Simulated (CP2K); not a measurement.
**CH2N2 (SMILES N#CN) at BLYP-D3(BJ)/DZVP-MOLOPT-SR-GTH (core potential)**

What is the energy change on altering one bond length of CH2N2 at BLYP-D3(BJ)/DZVP-MOLOPT-SR-GTH (core potential)? 

The calculation is run with CP2K 2026.2.

2 further runs of the same task are left out: 2 set aside as unsound or not needed.

**Experimental background.**

NIST CCCBDB quotes, for the gas: dipole moment 4.32 D.

The runs below are set against these values where they give the same quantity.

**1. The system as given**

CH2N2: 5 atoms, total charge 0, spin state singlet. As SMILES, `N#CN`. Geometry: relaxed at PBE0-D4/def2-TZVP.

Bond lengths: N1–C2 1.154 Å, C2–N3 1.335 Å, N3–H4 1.009 Å, N3–H5 1.009 Å. Angles: N1–C2–N3 177.4°, C2–N3–H4 115.2°, C2–N3–H5 115.2°, H4–N3–H5 113.6°.

**2. A single-point energy at BLYP-D3(BJ)/DZVP-MOLOPT-SR-GTH (core potential)**

The input, molecule.inp:

```
&FORCE_EVAL
  METHOD QUICKSTEP
  &DFT
    BASIS_SET_FILE_NAME BASIS_MOLOPT
    POTENTIAL_FILE_NAME GTH_POTENTIALS
    &QS
      METHOD GPW
      EPS_DEFAULT 1.0E-10
    &END QS
    &MGRID
      CUTOFF 400
      REL_CUTOFF 50
      NGRIDS 4
    &END MGRID
    &POISSON
      PERIODIC NONE
      POISSON_SOLVER MULTIPOLE
    &END POISSON
    &SCF
      SCF_GUESS ATOMIC
      EPS_SCF 1.0E-06
      MAX_SCF 80
      ADDED_MOS 5
      &DIAGONALIZATION
        ALGORITHM STANDARD
      &END DIAGONALIZATION
      &MIXING
        METHOD PULAY_MIXING
        ALPHA 0.3
        NBUFFER 8
      &END MIXING
    &END SCF
    &XC
      &XC_FUNCTIONAL BLYP
      &END XC_FUNCTIONAL
      &VDW_POTENTIAL
        POTENTIAL_TYPE PAIR_POTENTIAL
        &PAIR_POTENTIAL
          TYPE DFTD3(BJ)
          PARAMETER_FILE_NAME dftd3.dat
          REFERENCE_FUNCTIONAL BLYP
          R_CUTOFF 15
        &END PAIR_POTENTIAL
      &END VDW_POTENTIAL
    &END XC
    &PRINT
      &MOMENTS
        PERIODIC F
        REFERENCE COM
        MAX_MOMENT 1
      &END MOMENTS
      &MO ON
        ENERGIES T
        OCCUPATION_NUMBERS T
        NDIGITS 6
        &EACH
          QS_SCF 0
        &END EACH
        ADD_LAST NUMERIC
      &END MO
      &HIRSHFELD OFF
      &END HIRSHFELD
    &END PRINT
  &END DFT
  &SUBSYS
    &CELL
      ABC 8.3 9.5 9.3
      PERIODIC NONE
    &END CELL
    &COORD
      N      0.447810    -1.270520     1.345510
      C      0.216740    -0.523780     0.496350
      N     -0.007960     0.313840    -0.518670
      H     -0.900000     0.205110    -0.976640
      H      0.243420     1.275350    -0.346570
    &END COORD
    &TOPOLOGY
      &CENTER_COORDINATES
      &END CENTER_COORDINATES
    &END TOPOLOGY
    &KIND N
      BASIS_SET DZVP-MOLOPT-SR-GTH-q5
      POTENTIAL GTH-BLYP-q5
    &END KIND
    &KIND C
      BASIS_SET DZVP-MOLOPT-SR-GTH-q4
      POTENTIAL GTH-BLYP-q4
    &END KIND
    &KIND H
      BASIS_SET DZVP-MOLOPT-SR-GTH-q1
      POTENTIAL GTH-BLYP-q1
    &END KIND
  &END SUBSYS
&END FORCE_EVAL

&GLOBAL
  PROJECT_NAME molecule
  RUN_TYPE ENERGY
  PRINT_LEVEL MEDIUM
&END GLOBAL
```

Run with:

```console
$ OMP_NUM_THREADS=1 cp2k.psmp -i molecule.inp -o molecule.out
```

Log:

```text
CP2K| version string:                                       CP2K version 2026.2
[...]
 GLOBAL| Method name                                                        CP2K
[...]
 GLOBAL| Run type                                                         ENERGY
[...]
 DFT| Spin restricted Kohn-Sham (RKS) calculation                            RKS
 DFT| Multiplicity                                                             1
[...]
 DFT| Charge                                                                   0
[...]
 FUNCTIONAL| BECKE88:
 FUNCTIONAL| LYP:
[...]
 QS| Method:                                                                 GPW
[...]
 QS| Density cutoff [a.u.]:                                                200.0
[...]
 QS| Relative density cutoff [a.u.]:                                        25.0
[...]
                             - Atoms:                                          5
[...]
                             - Spherical basis functions:                     49
[...]
 Number of electrons:                                                         16
[...]
     1 NoMix/Diag. 0.30E+00    0.6     1.05361150       -26.2264955093 -2.62E+01
[...]
    16 Pulay/Diag. 0.30E+00    0.7     0.00000073       -26.6813453247 -1.22E-06
  *** SCF run converged in    16 steps ***
[...]
  Overlap energy of the core charge distribution:               0.00000715807792
  Self energy of the core charge distribution:                -66.03474574860040
  Core Hamiltonian energy:                                     19.83627464296883
  Hartree energy:                                              26.92735580346615
  Exchange-correlation energy:                                 -7.40558870897341
  Dispersion energy:                                           -0.00464847168260
  Total energy:                                               -26.68134532474352
[...]
                     Mulliken Population Analysis
 #  Atom  Element  Kind  Atomic population                           Net charge
       1     N        1          5.531370                             -0.531370
       2     C        2          3.608791                              0.391209
       3     N        1          5.106650                             -0.106650
       4     H        3          0.876624                              0.123376
       5     H        3          0.876564                              0.123436
 # Total charge                             16.000000                  0.000000
[...]
  Dipole moment [Debye]
    X= -0.1591988E+01 Y=  0.3308552E+01 Z= -0.2734684E+01  Total=      4.5781485
 ENERGY| Total FORCE_EVAL ( QS ) energy [hartree]            -26.681345324743518
[...]
```

It took 13 s on 1 thread of Arm Neoverse V1, shared host; peak memory 1.1 GiB.

**3. The distorted shape**

The input, mol.inp:

```
&GLOBAL
  PROJECT_NAME mol
  RUN_TYPE ENERGY
  PRINT_LEVEL MEDIUM
&END GLOBAL

&FORCE_EVAL
  METHOD QUICKSTEP
  &DFT
    BASIS_SET_FILE_NAME BASIS_MOLOPT
    POTENTIAL_FILE_NAME GTH_POTENTIALS
    &QS
      METHOD GPW
      EPS_DEFAULT 1.0E-10
    &END QS
    &MGRID
      CUTOFF 400
      REL_CUTOFF 50
      NGRIDS 4
    &END MGRID
    # isolated system
    &POISSON
      PERIODIC NONE
      POISSON_SOLVER MULTIPOLE
    &END POISSON
    # self-consistent field
    &SCF
      SCF_GUESS ATOMIC
      EPS_SCF 1.0E-06
      MAX_SCF 40
      &OT
        MINIMIZER CG
        PRECONDITIONER FULL_SINGLE_INVERSE
      &END OT
      &OUTER_SCF
        EPS_SCF 1.0E-06
        MAX_SCF 8
      &END OUTER_SCF
    &END SCF
    &XC
      &XC_FUNCTIONAL BLYP
      &END XC_FUNCTIONAL
      &VDW_POTENTIAL
        POTENTIAL_TYPE PAIR_POTENTIAL
        &PAIR_POTENTIAL
          TYPE DFTD3(BJ)
          PARAMETER_FILE_NAME dftd3.dat
          REFERENCE_FUNCTIONAL BLYP
          R_CUTOFF 15
        &END PAIR_POTENTIAL
      &END VDW_POTENTIAL
    &END XC
    # extra output
    &PRINT
      &MOMENTS
        PERIODIC F
        REFERENCE COM
        MAX_MOMENT 1
      &END MOMENTS
      &MO_CUBES
        NLUMO 1
        NHOMO -1
        WRITE_CUBE F
      &END MO_CUBES
      &HIRSHFELD OFF
      &END HIRSHFELD
    &END PRINT
  &END DFT
  &SUBSYS
    &CELL
      ABC 8.4 9.8 9.6
      PERIODIC NONE
    &END CELL
    &COORD
      SCALED T
      N    0.58423964   0.35728689   0.63680630
      C    0.55673131   0.43348485   0.54835214
      N    0.52195560   0.54459985   0.41089891
      H    0.41576036   0.53350495   0.36319370
      H    0.55188179   0.64271311   0.42882599
    &END COORD
    &KIND N
      BASIS_SET DZVP-MOLOPT-SR-GTH-q5
      POTENTIAL GTH-BLYP-q5
    &END KIND
    &KIND C
      BASIS_SET DZVP-MOLOPT-SR-GTH-q4
      POTENTIAL GTH-BLYP-q4
    &END KIND
    &KIND H
      BASIS_SET DZVP-MOLOPT-SR-GTH-q1
      POTENTIAL GTH-BLYP-q1
    &END KIND
  &END SUBSYS
&END FORCE_EVAL
```

Run with:

```console
$ OMP_NUM_THREADS=1 cp2k.psmp mol.inp > mol.out
```

Log:

```text
CP2K| version string:                                       CP2K version 2026.2
[...]
 GLOBAL| Method name                                                        CP2K
[...]
 GLOBAL| Run type                                                         ENERGY
[...]
 DFT| Spin restricted Kohn-Sham (RKS) calculation                            RKS
 DFT| Multiplicity                                                             1
[...]
 DFT| Charge                                                                   0
[...]
 FUNCTIONAL| BECKE88:
 FUNCTIONAL| LYP:
[...]
 QS| Method:                                                                 GPW
[...]
 QS| Density cutoff [a.u.]:                                                200.0
[...]
 QS| Relative density cutoff [a.u.]:                                        25.0
[...]
                             - Atoms:                                          5
[...]
                             - Spherical basis functions:                     49
[...]
 Number of electrons:                                                         16
[...]
     1 OT CG       0.80E-01    0.7     0.20904765       -24.1917842036 -2.42E+01
[...]
    10 OT CG       0.15E+00    0.7     0.00000084       -26.6212070934 -1.38E-10
  *** SCF run converged in    10 steps ***
[...]
  Overlap energy of the core charge distribution:               0.00000707532129
  Self energy of the core charge distribution:                -66.03474574860040
  Core Hamiltonian energy:                                     19.31283354447324
  Hartree energy:                                              27.35507073938580
  Exchange-correlation energy:                                 -7.25004646869995
  Dispersion energy:                                           -0.00432623525002
  Total energy:                                               -26.62120709337004
[...]
                     Mulliken Population Analysis
 #  Atom  Element  Kind  Atomic population                           Net charge
       1     N        1          5.446535                             -0.446535
       2     C        2          3.639397                              0.360603
       3     N        1          5.162869                             -0.162869
       4     H        3          0.875511                              0.124489
       5     H        3          0.875688                              0.124312
 # Total charge                             16.000000                 -0.000000
[...]
  Dipole moment [Debye]
    X= -0.1471616E+01 Y=  0.2875238E+01 Z= -0.2215369E+01  Total=      3.9166959
[...]
 HOMO - LUMO gap [eV] :    4.622635
 ENERGY| Total FORCE_EVAL ( QS ) energy [hartree]            -26.621207093370035
[...]
```

It took 55 s on 1 thread of Arm Neoverse V1, shared host; peak memory 0.69 GiB.

**4. Summary of results**

Level: BLYP-D3(BJ)/DZVP-MOLOPT-SR-GTH (core potential).

| quantity | value |
| --- | --- |
| first shape: total energy | -26.68135 Eh |
| first shape: dipole moment | 4.58 D |
| first shape: HOMO energy | -6.42 eV |
| first shape: LUMO energy | 0.16 eV |
| first shape: HOMO–LUMO gap | 6.59 eV |
| first shape: dispersion energy | -12.20 kJ/mol |
| distorted shape: total energy | -26.62121 Eh |
| distorted shape: dipole moment | 3.92 D |
| distorted shape: HOMO energy | -6.91 eV |
| distorted shape: LUMO energy | -2.28 eV |
| distorted shape: HOMO–LUMO gap | 4.62 eV |
| distorted shape: dispersion energy | -11.36 kJ/mol |
| energy change with the C2–N3 bond stretched from 1.335 to 1.736 Å | 1.636 eV |

What this shows: With the C2–N3 bond stretched from 1.335 to 1.736 Å the energy rises by 1.64 eV (38 kcal/mol). The first shape isn't relaxed at this level, so the change isn't measured from a minimum. The measured dipole moment is 4.32 D (NIST CCCBDB); the computed value is 0.26 D (6 %) too high.
